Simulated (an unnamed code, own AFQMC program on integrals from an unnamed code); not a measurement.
# N2H2 (singlet): AFQMC on the coupled-cluster ladder at scale of all distances = 1.119, cc-pVDZ, part 2 of 2

unnamed code, Gaussian basis, and an in-house AFQMC program on its integrals; all values are calculated; cc-pVDZ, frozen cores.

**13. UHF**

Input file in.yaml:

```yaml
crystal:
  periodic: [false, false, false]
  atoms:
    - {symbol: N, position_ang: [0.000000, 0.000000, 0.584354]}
    - {symbol: N, position_ang: [0.000000, 0.000000, -0.762437]}
    - {symbol: H, position_ang: [0.000000, 0.968061, 1.237355]}
    - {symbol: H, position_ang: [0.000000, -0.968061, 1.237355]}
basis:
  gaussian: {orbitals: cc-pVDZ}
magnetization: {spin_polarized: true, initial_magnetization: 0}
hamiltonian: {xc: hf}
output: {orbitals: {seedname: orbitals}}
```

Run with:

```console
$ dft run in.yaml --threads 1 --pin off --events-out ev --progress --plain --max-ram 1382MiB
```

Standard output:

```text
Functional definition: HF
  name "HF"
  cite "Fock, Z. Phys. 61, 126 (1930) doi:10.1007/BF01340294"
  parent pbe
  exchange = exact_x
  correlation = 0
363 factors; integrals over basis functions are off by at most 1.9e-3 eV
mean field evaluation 1: about -2989.4368 eV, gradient 1.6e1 eV
mean field evaluation 2: about -2989.4390 eV, gradient 1.6e1 eV
mean field evaluation 4: about -2991.0838 eV, gradient 2.3e0 eV
mean field evaluation 8: about -2991.1906 eV, gradient 1.8e-1 eV
mean field evaluation 16: about -2991.5391 eV, gradient 1.0e-1 eV
mean field evaluation 32: about -2991.2497 eV, gradient 1.2e0 eV
mean field evaluation 64: about -2991.4220 eV, gradient 1.9e0 eV
mean field -2991.53984963 eV, -109.9370617352 hartree, gradient 2.0e-5 eV, S^2 0.713372; 5 other end points of the search recorded, 0 dependent functions left out
reference -2991.53984963 eV, -109.9370617352 hartree; 8, 8 occupied and 30, 30 virtual orbitals, 363 factors
Total energy: -2991.53984963 eV, -109.9370617352 hartree
```

Run time: 0.27 s. Hardware: 1 thread of AMD EPYC 9R14 (Zen 4), shared host.

From the report: ⟨S²⟩ of the determinant 0.713 (pure singlet: 0.00). The determinant is far from a pure spin state, so its energy mixes those of several spin states (harmless only where they are near-degenerate, as at dissociation).

**14. CCSD(T) on UHF**

Changes to in.yaml since step 13:

```diff
@@ -10,3 +10,2 @@
 magnetization: {spin_polarized: true, initial_magnetization: 0}
-hamiltonian: {xc: hf}
-output: {orbitals: {seedname: orbitals}}
+correlation: {method: ccsd_t, electrons: outside_noble_gas, hamiltonian_folder: ham}
```

The command is unchanged.

Standard output, cut to the lines that bear on the results:

```text
Functional definition: HF
  name "HF"
  cite "Fock, Z. Phys. 61, 126 (1930) doi:10.1007/BF01340294"
  parent pbe
[...]
363 factors; integrals over basis functions are off by at most 1.9e-3 eV
[...]
mean field -2991.53984963 eV, -109.9370617352 hartree, gradient 9.7e-6 eV, S^2 0.713372; 9 other end points of the search recorded, 0 dependent functions left out
determinant -2991.53984963 eV, -109.9370617352 hartree, with singles and doubles -3000.70074110 eV, -110.2737182873 hartree
determinant -2991.18601605 eV, -109.9240585913 hartree, with singles and doubles -2999.87308421 eV, -110.2433024579 hartree
determinant -2988.24721548 eV, -109.8160596622 hartree, with singles and doubles -2996.92483537 eV, -110.1349563112 hartree
determinant -2991.19095145 eV, -109.9242399636 hartree, with singles and doubles -3000.83405272 eV, -110.2786173991 hartree
2 core orbitals not correlated: weight in the atoms' cores, before any rotation towards them, 1.000 or more for the frozen orbitals, at most 0.000 for the correlated occupied ones
reference -2991.53984963 eV, -109.9370617352 hartree; 6, 6 occupied and 30, 30 virtual orbitals, 363 factors
second order -8.27921399 eV of doubles, -0.00000000 eV of singles
cycle   1  -9.16587655 eV  change   -5.0e-3 eV  update   1.4e-2
[...]
cycle  13  -9.27465583 eV  change   -1.1e-5 eV  update   8.4e-6
perturbative correction -0.38132024 eV, -0.0140132602 hartree
Total energy: -3001.19582569 eV, -110.2919123106 hartree
```

It took 1.5 s on 1 thread of AMD EPYC 9R14 (Zen 4), shared host.

From the report: ⟨S²⟩ of the determinant 0.713 (pure singlet: 0.00); correlation -9.6560 eV; T1 0.115; largest double amplitude 0.10. The determinant is far from a pure spin state, so its energy mixes those of several spin states (harmless only where they are near-degenerate, as at dissociation).

This run also writes the integrals to the folder ham.

**15. CCSDT(Q) on UHF**

Changes to in.yaml since step 14:

```diff
@@ -10,2 +10,2 @@
 magnetization: {spin_polarized: true, initial_magnetization: 0}
-correlation: {method: ccsd_t, electrons: outside_noble_gas, hamiltonian_folder: ham}
+correlation: {method: ccsdt_q, electrons: outside_noble_gas}
```

Launched as before.

Standard output, cut to the lines that bear on the results:

```text
Functional definition: HF
  name "HF"
  cite "Fock, Z. Phys. 61, 126 (1930) doi:10.1007/BF01340294"
  parent pbe
[...]
703 factors; integrals over basis functions are off by at most 1.7e-7 eV
[...]
mean field -2991.53988515 eV, -109.9370630406 hartree, gradient 9.5e-6 eV, S^2 0.713373; 9 other end points of the search recorded, 0 dependent functions left out
determinant -2991.53988515 eV, -109.9370630406 hartree, with singles and doubles -3000.70076794 eV, -110.2737192738 hartree
determinant -2991.18605239 eV, -109.9240599267 hartree, with singles and doubles -2999.87311122 eV, -110.2433034503 hartree
determinant -2988.24727140 eV, -109.8160617170 hartree, with singles and doubles -2996.92486960 eV, -110.1349575693 hartree
determinant -2991.19098323 eV, -109.9242411315 hartree, with singles and doubles -3000.83407696 eV, -110.2786182898 hartree
2 core orbitals not correlated: weight in the atoms' cores, before any rotation towards them, 1.000 or more for the frozen orbitals, at most 0.000 for the correlated occupied ones
reference -2991.53988515 eV, -109.9370630406 hartree; 6, 6 occupied and 30, 30 virtual orbitals, 703 factors
second order -8.27922588 eV of doubles, -0.00000000 eV of singles
cycle   1  -8.56195566 eV  change   -2.8e-1 eV  update   1.1e-1
[...]
cycle  29  -9.69871289 eV  change    9.9e-7 eV  update   2.8e-7
perturbative correction -0.05653167 eV, -0.0020775005 hartree
Total energy: -3001.29512970 eV, -110.2955616657 hartree
```

Run time: 15 s. Hardware: 1 thread of AMD EPYC 9R14 (Zen 4), shared host; peak memory 0.3 GiB.

From the report: ⟨S²⟩ of the determinant 0.713 (pure singlet: 0.00); correlation -9.7552 eV; T1 0.143; largest double amplitude 0.13. The determinant is far from a pure spin state, so its energy mixes those of several spin states (harmless only where they are near-degenerate, as at dissociation).

**16. Phaseless AFQMC, single-determinant trial on UHF**

It reads the integrals that the CCSD(T) run on this determinant wrote.

Run with:

```console
$ afqmc ham --method phaseless --trial hf --walkers 120 --populations 1 --least-time 40 --time-step 0.005 --steps-per-block 20 --equilibration-blocks 112 --max-blocks 600 --target-error 0.00126 --factor-cut 1e-05 --start spin_pure --seed 5339 --taylor-order 6
```

Standard output:

```text
orbitals 36  electrons 6 6  factors 273 of 363
reference energy -109.93706174 Eh
CCSD correlation -0.34083711 Eh in 18 cycles, weight of the determinant in the CISD state 0.6532
energy of the start -109.936562 Eh
 block  time / (1/Eh)  mean weight  energy / Eh
     1     0.100  0.9990  -110.026918
     2     0.200  1.0001  -110.097693
     3     0.300  1.0022  -110.142064
     4     0.400  1.0042  -110.196298
     5     0.500  1.0028  -110.229077
     6     0.600  1.0007  -110.240887
     7     0.700  1.0000  -110.239804
     8     0.800  0.9993  -110.257705
     9     0.900  1.0017  -110.288790
    10     1.000  1.0000  -110.279122
    18     1.800  0.9996  -110.269504
    35     3.500  1.0016  -110.320826
    52     5.200  1.0018  -110.263964
    69     6.900  1.0009  -110.269904
    86     8.600  0.9993  -110.307809
   103    10.300  1.0015  -110.303637
   120    12.000  1.0012  -110.335350
   137    13.700  0.9989  -110.310038
   154    15.400  1.0001  -110.313795
   171    17.100  1.0012  -110.253353
   188    18.800  1.0026  -110.281771
   205    20.500  1.0005  -110.251813
   222    22.200  0.9997  -110.286803
   239    23.900  1.0008  -110.315507
   256    25.600  1.0018  -110.284927
   273    27.300  0.9981  -110.299157
   290    29.000  0.9980  -110.302011
   307    30.700  0.9983  -110.298062
   324    32.400  1.0004  -110.304328
   341    34.100  1.0047  -110.265148
   358    35.800  1.0006  -110.322339
   375    37.500  0.9981  -110.269062
   392    39.200  1.0028  -110.271433
   409    40.900  0.9996  -110.296674
   426    42.600  0.9987  -110.301389
   443    44.300  1.0040  -110.304593
   460    46.000  1.0022  -110.319648
   477    47.700  0.9994  -110.276991
   494    49.400  1.0029  -110.369417
   511    51.100  1.0004  -110.242232
   528    52.800  0.9979  -110.290366
   545    54.500  1.0013  -110.327694
   562    56.200  0.9981  -110.240607
   579    57.900  1.0001  -110.288919
   596    59.600  0.9995  -110.284362
   613    61.300  0.9963  -110.270974
   630    63.000  0.9999  -110.274349
   647    64.700  0.9994  -110.225839
   664    66.400  0.9982  -110.255874
   681    68.100  1.0001  -110.340890
   698    69.800  0.9995  -110.272998
blocks merged  error / Eh  count
     1  0.001356  600
     2  0.001801  300
     4  0.002373  150
     8  0.002907  75
    16  0.003262  37
    32  0.003132  18
    64  0.002563  9
energy -110.294694 +/- 0.003262 Eh
```

Hardware: 1 thread of AMD EPYC 9R14 (Zen 4), shared host.

Energy -3001.2715 ± 0.0888 eV. Caveats: constraint bias not in the error; error above the target.

**17. Free-projection AFQMC, CID trial on UHF (settings varied)**

It reads the integrals that the CCSD(T) run on this determinant wrote.

Run with:

```console
$ afqmc ham --method free --trial cid --walkers 20 --time-step 0.05 --max-blocks 30 --target-error 0.00084 --factor-cut 1e-05 --seed 2603 --times 0,2,5,8,12 --taylor-order 6
```

Standard output:

```text
orbitals 36  electrons 6 6  factors 273 of 363
reference energy -109.93706174 Eh
CCSD correlation -0.34083711 Eh in 18 cycles, weight of the determinant in the CISD state 0.6532
repeat  energy at the last time / Eh  error
    10  -110.308200  0.021092
    20  -110.289281  0.024815
    30  -110.451149  0.211014
time / (1/Eh)  energy / Eh  error  mean overlap
  0.00  -110.277830  0.001458  1.1749
  2.00  -110.292132  0.004793  1.1837
  5.00  -110.284857  0.013540  1.0281
  8.00  -110.305830  0.027789  0.6667
 12.00  -110.451149  0.211014  0.3049
energy -110.451149 +/- 0.211014 Eh
```

Hardware: 1 thread of AMD EPYC 9R14 (Zen 4), shared host.

Energy -3005.5289 ± 5.7420 eV. The run doesn't count as converged. Caveats: remainder of the start not in the error; start is not spin pure; phase noise grows fast; error above the target.

**18. AFQMC on the ladder**

On the RHF determinant, counted from CCSDT(Q) (a yardstick, not exact):

| level | energy (eV) | from CCSDT(Q) (kJ/mol) | statistical error (kJ/mol) |
| --- | --- | --- | --- |
| HF | -2991.1910 | +974.0 |  |
| MP2 | -3000.1539 | +109.2 |  |
| CCSD | -3000.8342 | +43.6 |  |
| CCSD(T) | -3001.2238 | +6.0 |  |
| CCSDT(Q) | -3001.2860 | 0.0 |  |
| Phaseless AFQMC, CISD trial, step 0.005, 60 walkers | -3001.2691 | +1.6 | 3.0 |
| Phaseless AFQMC, single-determinant trial, step 0.005, 120 walkers | -3001.4484 | -15.7 | 7.7 |

On the UHF determinant, counted from CCSDT(Q) (a yardstick, not exact):

| level | energy (eV) | from CCSDT(Q) (kJ/mol) | statistical error (kJ/mol) |
| --- | --- | --- | --- |
| HF | -2991.5398 | +941.2 |  |
| MP2 | -2999.8191 | +142.4 |  |
| CCSD | -3000.8145 | +46.4 |  |
| CCSD(T) | -3001.1958 | +9.6 |  |
| CCSDT(Q) | -3001.2951 | 0.0 |  |
| Phaseless AFQMC, single-determinant trial, step 0.005, 120 walkers | -3001.2715 | +2.3 | 8.6 |

The functionals' totals stand on their own zeros and serve differences with other points: PBE -3005.660 eV; r2SCAN -3007.284 eV; PBE0 -3005.426 eV; B3LYP -3008.950 eV; wB97M-V -3007.748 eV; B2PLYP -3005.892 eV.

**19. Outcome**

What follows sums up all 2 parts.

| quantity | value |
| --- | --- |
| CCSD(T) on RHF from CCSDT(Q) | +6.0 kJ/mol |
| Phaseless AFQMC, CISD trial on RHF from CCSDT(Q) | +1.6 ± 3.0 kJ/mol |
| Phaseless AFQMC, single-determinant trial on RHF from CCSDT(Q) | -15.7 ± 7.7 kJ/mol |
| CCSD(T) on UHF from CCSDT(Q) | +9.6 kJ/mol |
| Phaseless AFQMC, single-determinant trial on UHF from CCSDT(Q) | +2.3 ± 8.6 kJ/mol |

On RHF the phaseless walk with the CISD trial lies +1.6 kJ/mol from CCSDT(Q), within three error bars. Error bars are statistical and leave out the constraint, the time step and what remains of the start.
